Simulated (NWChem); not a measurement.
# B3LYP/3-21G run of C2H2F2 (vinylidene fluoride)

Wanted: energy and one-electron properties of C2H2F2 (vinylidene fluoride). 

Program for the calculation: NWChem 7.3.0.

21 further runs of the same task are left out: 21 set aside as unsound or not needed.

**The experiment to reproduce.**

NIST CCCBDB quotes, for the gas: dipole moment 1.38 D.

How close the calculation comes is told below.

### 1 Starting point

C2H2F2: 6 atoms, total charge 0, spin state singlet. As SMILES, `C=C(F)F`. The shape is that of a PBE0-D4/def2-TZVP optimisation.

Bond lengths: C1–C2 1.315 Å, C2–F3 1.313 Å, C2–F4 1.313 Å, C1–H5 1.079 Å, C1–H6 1.079 Å. Angles: C1–C2–F3 125.2°, C1–C2–F4 125.2°, F3–C2–F4 109.6°, C2–C1–H5 119.7°, C2–C1–H6 119.7°, H5–C1–H6 120.6°.

### 2 The charge distribution at B3LYP/3-21G

c2h2f2.nw

```
start c2h2f2
title "C2H2F2"
memory 2200 mb

geometry noautosym nocenter noautoz
   C     -0.115900     0.471000    -0.544400
   C      0.105000    -0.394600     0.420100
   F     -0.454900    -0.363600     1.607600
   F      0.919200    -1.422100     0.343000
   H      0.394200     0.360600    -1.488400
   H     -0.805600     1.284800    -0.384200
end

basis spherical bse
   * library 3-21G
end

dft
   xc b3lyp
   grid fine
   convergence energy 1e-08
   iterations 100
   mulliken
   noprint "final vectors analysis"
end

property
   dipole
   quadrupole
   mulliken
end

task dft property
```

Command:

```console
$ nwchem c2h2f2.nw > c2h2f2.out
```

Log:

```text
[...]
          Wavefunction type:  closed shell.
          No. of atoms     :     6
          No. of electrons :    32
[...]
          Charge           :     0
          Spin multiplicity:     1
[...]
          AO basis - number of functions:    40
[...]
              XC Information
              --------------
                         B3LYP Method XC Potential
                     Hartree-Fock (Exact) Exchange  0.200
                        Slater Exchange Functional  0.800 local
                    Becke 1988 Exchange Functional  0.720 non-local
              Lee-Yang-Parr Correlation Functional  0.810
                  VWN I RPA Correlation Functional  0.190 local
[...]
 d= 0,ls=0.0,diis     1   -275.4294780338 -3.94D+02  3.53D-02  1.05D+00     0.2
[...]
 d= 0,ls=0.0,diis     8   -275.5543782788  5.91D-09  7.54D-06  1.84D-07     1.1
         Total DFT energy =     -275.554378278785
      One electron energy =     -614.569484744191
           Coulomb energy =      253.199596345287
    Exchange-Corr. energy =      -32.437690072404
 Nuclear repulsion energy =      118.253200192523
[...]
      Total Density - Mulliken Population Analysis
     ---------------------------------------------
    Atom       Charge   Shell Charges
 -----------   ------   -------------------------------------------------------
    1 C    6     6.49   1.98  0.40  1.71  0.95  1.44
    2 C    6     5.40   1.98  0.44  1.60  0.58  0.79
    3 F    9     9.27   1.98  0.45  2.50  1.56  2.78
    4 F    9     9.27   1.98  0.45  2.50  1.56  2.78
    5 H    1     0.78   0.47  0.31
    6 H    1     0.78   0.47  0.31
[...]
   Dipole moment        1.0457487822 Debye(s)
             DMX       -0.1757688066 DMXEFC        0.0000000000
             DMY        0.6884849726 DMYEFC        0.0000000000
             DMZ       -0.7672576389 DMZEFC        0.0000000000
   -EFC- dipole         0.0000000000 DEBYE(S)
   Total dipole         1.0457487822 DEBYE(S)
[...]
```

Run time: 1.6 s. Hardware: 1 thread of AMD EPYC 9R45 (Zen 5), shared host; peak memory 0.11 GiB.

Atomic charges (e):

| atom | Mulliken | Löwdin |
| --- | --- | --- |
| C1 | -0.487 | -0.350 |
| C2 | +0.597 | +0.250 |
| F3 | -0.272 | -0.070 |
| F4 | -0.272 | -0.070 |
| H5 | +0.217 | +0.120 |
| H6 | +0.217 | +0.120 |

### 3 Results

At B3LYP/3-21G:

| quantity | value |
| --- | --- |
| total energy | -275.55438 Eh |
| dipole moment | 1.05 D |

The measured dipole moment is 1.38 D (NIST CCCBDB); the computed value is 0.33 D (24 %) too low.
